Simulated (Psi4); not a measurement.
# C4H4 (1-buten-3-yne) at TPSSh/cc-pVDZ

Aim: the vertical ionisation energy of C4H4 (1-buten-3-yne) at TPSSh/cc-pVDZ, from 2 runs. 

The results are computed with Psi4 1.11.

**The experiment to reproduce.**

NIST CCCBDB quotes, for the gas: dipole moment 0.22 D.

The results are compared with them further down.

## 1. The system as given

C4H4: 8 atoms, total charge 0, spin state singlet. As SMILES, `C#CC=C`. The coordinates come from a PBE0-D4/def2-TZVP relaxation.

Bond lengths: C1–C2 1.203 Å, C2–C3 1.418 Å, C3–C4 1.332 Å, C1–H5 1.064 Å, C3–H6 1.087 Å, C4–H7 1.083 Å, C4–H8 1.083 Å. Angles: C1–C2–C3 178.4°, C2–C3–C4 124.2°, C2–C1–H5 179.5°, C2–C3–H6 116.0°, C4–C3–H6 119.8°, C3–C4–H7 120.7°, C3–C4–H8 121.4°, H7–C4–H8 117.8°.

## 2. Energy and forces at TPSSh/cc-pVDZ

c4h4_ase.py

```python
import numpy as np
from ase.calculators.psi4 import Psi4
from ase import Atoms

mol = Atoms(['C', 'C', 'C', 'C', 'H', 'H', 'H', 'H'], positions=[
    [-1.091410, 1.580200, -0.894340],
    [-0.344360, 0.836000, -0.315100],
    [0.557310, -0.009980, 0.378930],
    [0.447630, -1.336260, 0.433930],
    [-1.757270, 2.231190, -1.409380],
    [1.379720, 0.485740, 0.888310],
    [1.169620, -1.929270, 0.981270],
    [-0.361240, -1.857610, -0.063610],
])
calc = Psi4(atoms=mol, method='tpssh', basis='cc-pVDZ', memory='2200MB', num_threads=1, charge=0, multiplicity=1, label='psi4-calc')
calc.psi4.set_options({'puream': True, 'e_convergence': 1e-09, 'd_convergence': 1e-08, 'scf_type': 'pk', 'dft_radial_points': 99, 'dft_spherical_points': 590})
mol.calc = calc

forces = mol.get_forces()
print(f'energy: {mol.get_potential_energy():.6f} eV')
print('forces / eV A^-1')
print(np.round(forces, 5))
```

Started as:

```sh
$ python c4h4_ase.py
```

psi4-calc.dat:

```text
[...]
  Running in c1 symmetry.
[...]
  Nuclear repulsion =   90.450175795155275
[...]
  Multiplicity = 1
[...]
  Nalpha       = 14
  Nbeta        = 14
[...]
    Number of basis functions: 76
[...]
   @RKS iter   1:  -154.48429037146175   -4.05096e-01   8.60191e-03 DIIS/ADIIS
[...]
   @RKS iter  11:  -154.75501511589880   -4.37694e-12   5.04323e-09 DIIS
[...]
    Orbital Energies [Eh]
    ---------------------
    Doubly Occupied:
       1A    -10.150936     2A    -10.135973     3A    -10.126762
       4A    -10.122427     5A     -0.788276     6A     -0.715339
       7A     -0.603243     8A     -0.513293     9A     -0.474294
      10A     -0.429255    11A     -0.366845    12A     -0.324124
      13A     -0.263771    14A     -0.234787
[...]
  @RKS Final Energy:  -154.75501511589880
   => Energetics <=
    Nuclear Repulsion Energy =             90.4501757951552747
    One-Electron Energy =                -385.5355154486420588
    Two-Electron Energy =                 161.2618351700675703
    DFT Exchange-Correlation Energy =     -20.9315106324795508
    Empirical Dispersion Energy =           0.0000000000000000
    VV10 Nonlocal Energy =                  0.0000000000000000
    Total Energy =                       -154.7550151158988001
[...]
 Multipole Moments:
 ------------------------------------------------------------------------------------
     Multipole            Electronic (a.u.)      Nuclear  (a.u.)        Total (a.u.)
 ------------------------------------------------------------------------------------
 L = 1.  Multiply by 2.5417464519 to convert [e a0] to [Debye]
 Dipole X            :         -0.6753381            0.7451945            0.0698564
 Dipole Y            :          1.7418943           -1.8506709           -0.1087766
 Dipole Z            :         -0.6279546            0.6859619            0.0580073
 Magnitude           :                                                    0.1416937
[...]
  -Total Gradient:
     Atom            X                  Y                   Z
    ------   -----------------  -----------------  -----------------
       1        0.015731185906    -0.015926603783     0.012221159630
       2       -0.015084163051     0.014638605787    -0.011664355160
       3       -0.000753505807    -0.008922713508     0.000361182229
       4        0.000670728616     0.009640803422    -0.000487323869
       5        0.003783543313    -0.003623126804     0.002920694405
       6       -0.004643414861    -0.002857040830    -0.002864686484
       7       -0.004191245753     0.003745335870    -0.003212759354
       8        0.004486630132     0.003302879527     0.002726108300
[...]
```

Standard output:

```text
energy: -4211.098456 eV
forces / eV A^-1
[[-0.80893  0.81898 -0.62844]
 [ 0.77566 -0.75275  0.59981]
 [ 0.03875  0.45882 -0.01857]
 [-0.03449 -0.49575  0.02506]
 [-0.19456  0.18631 -0.15019]
 [ 0.23877  0.14691  0.14731]
 [ 0.21552 -0.19259  0.16521]
 [-0.23071 -0.16984 -0.14018]]
```

It took 1.9 min on 1 thread of Intel Xeon at 2.50GHz (Skylake/Cascade Lake), shared host; peak memory 1.4 GiB.

## 3. The doublet cation at the same level

c4h4.xyz

```xyz
8
C4H4
C     -1.091410     1.580200    -0.894340
C     -0.344360     0.836000    -0.315100
C      0.557310    -0.009980     0.378930
C      0.447630    -1.336260     0.433930
H     -1.757270     2.231190    -1.409380
H      1.379720     0.485740     0.888310
H      1.169620    -1.929270     0.981270
H     -0.361240    -1.857610    -0.063610
```

calc.py

```python
import psi4

psi4.set_memory('2200 MB')
psi4.set_num_threads(1)
psi4.set_output_file('run.log', False)

with open('c4h4.xyz') as f:
    atoms = ''.join(f.readlines()[2:])
mol = psi4.geometry('1 2\n' + atoms + 'symmetry c1')

options = {'basis': 'cc-pVDZ', 'reference': 'uks', 'puream': True, 'e_convergence': 1e-09, 'd_convergence': 1e-08, 'scf_type': 'pk', 'dft_radial_points': 99, 'dft_spherical_points': 590, 'maxiter': 100}
psi4.set_options(options)

E = psi4.gradient('TPSSH')
print('gradient / Eh bohr^-1')
print(E.np.round(6))
```

Started as:

```sh
$ python calc.py
```

run.log (excerpt; [...] marks lines left out):

```text
[...]
  Running in c1 symmetry.
[...]
  Nuclear repulsion =   90.450175795155275
[...]
  Multiplicity = 2
[...]
  Nalpha       = 14
  Nbeta        = 13
[...]
    Number of basis functions: 76
[...]
   @UKS iter   1:  -154.29934839929200   -2.20154e-01   5.74805e-03 ADIIS/DIIS
[...]
   @UKS iter  16:  -154.41797951081065   -5.11591e-13   5.10068e-09 DIIS
[...]
   @S^2 Observed:                7.644641414E-01
[...]
  @UKS Final Energy:  -154.41797951081065
   => Energetics <=
    Nuclear Repulsion Energy =             90.4501757951552747
    One-Electron Energy =                -378.1994994981751006
    Two-Electron Energy =                 153.9898915845061538
    DFT Exchange-Correlation Energy =     -20.6585473922969420
    Empirical Dispersion Energy =           0.0000000000000000
    VV10 Nonlocal Energy =                  0.0000000000000000
    Total Energy =                       -154.4179795108106532
[...]
 Multipole Moments:
 ------------------------------------------------------------------------------------
     Multipole            Electronic (a.u.)      Nuclear  (a.u.)        Total (a.u.)
 ------------------------------------------------------------------------------------
 L = 1.  Multiply by 2.5417464519 to convert [e a0] to [Debye]
 Dipole X            :         -0.7905035            0.7451945           -0.0453090
 Dipole Y            :          1.6575698           -1.8506709           -0.1931011
 Dipole Z            :         -0.6978436            0.6859619           -0.0118817
 Magnitude           :                                                    0.1987011
[...]
  -Total Gradient:
     Atom            X                  Y                   Z
    ------   -----------------  -----------------  -----------------
       1        0.037272082056    -0.036767312963     0.028862828124
       2       -0.058800681268     0.062002320317    -0.045928496717
       3        0.007919005872    -0.076997054243     0.012882521506
       4        0.010218087389     0.055831581592     0.001481846104
       5        0.007924151307    -0.008074266448     0.006162721852
       6       -0.004676894836    -0.004720628297    -0.002708830291
       7       -0.005289105842     0.004013207649    -0.003979344305
       8        0.005432666432     0.004709711064     0.003226530446
[...]
```

The script printed:

```text
gradient / Eh bohr^-1
[[ 0.037272 -0.036767  0.028863]
 [-0.058801  0.062002 -0.045928]
 [ 0.007919 -0.076997  0.012883]
 [ 0.010218  0.055832  0.001482]
 [ 0.007924 -0.008074  0.006163]
 [-0.004677 -0.004721 -0.002709]
 [-0.005289  0.004013 -0.003979]
 [ 0.005433  0.00471   0.003227]]
```

Wall time 3.9 min (1 thread of Intel Xeon at 2.50GHz (Skylake/Cascade Lake), shared host); peak memory 1.4 GiB.

## 4. Results

Level: TPSSh/cc-pVDZ.

```
                                          quantity          value
                        singlet C4H4: total energy  -154.75502 Eh
                       singlet C4H4: dipole moment         0.36 D
                         singlet C4H4: HOMO energy       -6.39 eV
                         singlet C4H4: LUMO energy       -1.13 eV
                       singlet C4H4: HOMO–LUMO gap        5.26 eV
            singlet C4H4: largest force on an atom     1.311 eV/Å
                      doublet cation: total energy  -154.41798 Eh
doublet cation: HOMO energy (highest over α and β)      -14.10 eV
 doublet cation: LUMO energy (lowest over α and β)      -11.94 eV
                              doublet cation: ⟨S²⟩          0.764
          doublet cation: largest force on an atom     4.989 eV/Å
vertical ionisation energy (to the doublet cation)       9.171 eV
```

What this shows: The vertical ionisation energy comes to 9.17 eV (885 kJ/mol). The largest force (singlet C4H4) is 1.31 eV/Å: the shape isn't a stationary point for this species at this level. −ε(HOMO) before ionisation, 6.39 eV, is 2.78 eV below this ionisation energy. At TPSSh/cc-pVDZ: The measured dipole moment is 0.22 D (NIST CCCBDB); the computed value is 0.14 D (64 %) too high.
